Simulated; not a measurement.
CuI: computed property card

CuI:
```yaml
crystal:
  lattice:
    - [0.00000, 3.04698, 3.04698]
    - [3.04698, 0.00000, 3.04698]
    - [3.04698, 3.04698, 0.00000]
  atoms:
    - { symbol: Cu, position: [0.75000, 0.75000, 0.75000] }
    - { symbol: I, position: [0.00000, 0.00000, 0.00000] }
```

Space group F-43m (No. 216), zinc blende; conventional cell a = b = c = 6.094 Å, α = β = γ = 90.00°.

Method: DFT-HSE06 with PAW potentials. The cell and atoms are relaxed at this level. Other levels are named where they apply.

### Cell and energy

```yaml
volume_per_atom: 28.29 Å³
density: 5.59 g/cm³
```

### Electronic structure

```yaml
band_gap: 2.59 eV (direct)
valence_band_maximum: at Γ
conduction_band_minimum: at Γ
Gap with spin–orbit coupling: 2.37 eV (at the special points and the edges found without it)
```

### Mechanics

```yaml
Bulk modulus (Birch–Murnaghan fit): 36.9 GPa
Pressure derivative B′: 5.3
```

### Charges

```yaml
bader_charges: Cu +0.38, I -0.38 e
```

Measured values beside these (the calculation is for a static lattice, so differences also hold thermal and zero-point effects unless the basis says static lattice):

| quantity | measured | HSE06 | basis and source |
|---|---|---|---|
| gap (eV) | 3.12 | 2.59 (2.37 with spin–orbit coupling) | temperature not stated; as given in arXiv:2211.14644 |
| a (Å) | 6.053 | 6.094 | temperature not stated; as given in arXiv:2305.18931 |
| B₀ (GPa) | 36.6 | 36.9 | temperature not stated; as given in Abhijith M. Gopakumar, M. K. Gupta, R. Mittal et al., Physical Chemistry Chemical Physics (2017), arXiv:1612.07068 |

The cell was relaxed with HSE06 under the symmetry of its start. No spin polarisation was allowed. The hybrid was solved on a coarse mesh, the path and, where they were found, the r²SCAN edge points; its band edges are the extreme levels among these. Scalar-relativistic: spin–orbit coupling is off unless named, which matters more the heavier the elements.

Potentials: the earlier of the program's two PAW sets. The files were generated under PBE; for other functionals the program regenerates the frozen cores, and for LDA and PBEsol the local potential too.
